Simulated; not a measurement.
**CO+ (doublet): inputs that go wrong**

3 inputs are run for CO+ (doublet) as typed; the log has to tell whether the result can be used and what must change.

The runs use an electronic-structure code, Gaussian basis; the settings change from run to run.

10 further runs of the same task are left out: 4 that didn't finish, 6 set aside as unsound or not needed. Runs told in other sessions of the task aren't counted.

### Step 1. The system

The geometry is a PBE0/def2-TZVP stationary point (not a proven minimum) of the parent state, kept for this charge and spin.

2 atoms, charge 1, spin multiplicity 2.

Atoms are counted from 1 here; the program's logs count them from 0.

Bond lengths: O1–C2 1.196 Å.

### Step 2. Try 1

File in.yaml:

```yaml
crystal:
  periodic: [false, false, false]
  atoms:
    - {symbol: O, position_ang: [0.000000, 0.000000, 0.000000]}
    - {symbol: C, position_ang: [0.000000, 0.000000, 1.195530]}
basis:
  gaussian: {orbitals: cc-pVDZ, point_charges: [{charge: -1.00, position_ang: [3.383, -0.640, -0.063]}]}
total_charge: 1
magnetization: {spin_polarized: false, initial_magnetization: 1}
correlation: {method: fic_mrcisd_q, electrons: all, active_space: {window: {electrons: 3, orbitals: 2}, states: [{multiplicity: 2, weights: [1, 1, 1]}]}}
accuracy: high
```

On the command line:

```
$ dft run in.yaml --threads 1 --pin off --events-out ev --progress --plain --max-ram 2393MiB
```

What it wrote:

```text
Functional definition: HF
  name "HF"
  cite "Fock, Z. Phys. 61, 126 (1930) doi:10.1007/BF01340294"
  parent pbe
  exchange = exact_x
  correlation = 0
516 factors; integrals over basis functions are off by at most 3.2e-9 eV
mean field evaluation 1: about -3049.4048 eV, gradient 6.1e1 eV
mean field evaluation 2: about -3049.4076 eV, gradient 6.1e1 eV
mean field evaluation 4: about -3057.4344 eV, gradient 8.7e0 eV
mean field evaluation 8: about -3057.9119 eV, gradient 4.7e-1 eV
mean field evaluation 16: about -3057.9137 eV, gradient 1.4e-8 eV
mean field evaluation 32: about -3057.3063 eV, gradient 3.7e-1 eV
mean field -3057.91368565 eV, -112.3762552192 hartree, gradient 1.4e-8 eV, S^2 0.750000; 5 other end points of the search recorded, 0 dependent functions left out
reference -3057.91368565 eV, -112.3762552192 hartree; 7, 6 occupied and 21, 22 virtual orbitals, 516 factors
Error: 3 states are sought, and the space of determinants holds 2 states of this symmetry and spin
```

It took 0.27 s on 1 thread of Arm Neoverse V1, shared host.

Diagnosis: The run stopped with an error. It says: «3 states are sought, and the space of determinants holds 2 states of this symmetry and spin». Cure: ask for fewer states or enlarge the space.

### Step 3. Try 2

File in.yaml:

```yaml
crystal:
  periodic: [false, false, false]
  atoms:
    - {symbol: O, position_ang: [0.000000, 0.000000, 0.000000]}
    - {symbol: C, position_ang: [0.000000, 0.000000, 1.195530]}
basis:
  gaussian: {orbitals: cc-pVDZ}
total_charge: 1
magnetization: {spin_polarized: false, initial_magnetization: 1}
correlation: {method: sc_nevpt2, electrons: valence, active_space: {window: {electrons: 3, orbitals: 3}, states: [{multiplicity: 2, weights: [1, 1]}], root: 5}}
```

Launched as before.

What it wrote:

```text
Error: the active space averages no state 5, counted from zero
```

Wall time 0.03 s (1 thread of Arm Neoverse V1, shared host).

Diagnosis: The run was refused. The root asked for lies beyond the states averaged. Fix: average more states or name a lower root.

### Step 4. Try 3

File in.yaml:

```yaml
crystal:
  periodic: [false, false, false]
  atoms:
    - {symbol: O, position_ang: [0.000000, 0.000000, 0.000000]}
    - {symbol: C, position_ang: [0.000000, 0.000000, 1.195530]}
basis:
  gaussian: {orbitals: 6-31G}
total_charge: 1
magnetization: {spin_polarized: false, initial_magnetization: 1}
correlation: {active_space: {window: {electrons: 3, orbitals: 3}, states: [{multiplicity: 2, weights: [1, 1]}], root: 2}}
```

The command is unchanged.

What it wrote:

```text
Error: the active space averages no state 2, counted from zero
```

Run time: 0.03 s. Hardware: 1 thread of Arm Neoverse V1, shared host.

Diagnosis: The run was refused. The root asked for lies beyond the states averaged. Cure: average more states or name a lower root.

### Step 5. Summary

```
try                  level                ended                                                                                        cause    time
  1  MRCISD+Q(3,2)/cc-pVDZ  stopped by an error  3 states are sought, and the space of determinants holds 2 states of this symmetry and spin  0.27 s
  2    NEVPT2(3,3)/cc-pVDZ              refused                                           the root asked for lies beyond the states averaged  0.03 s
  3      CASSCF(3,3)/6-31G              refused                                           the root asked for lies beyond the states averaged  0.03 s
```

1 stopped by an error, 2 refused.
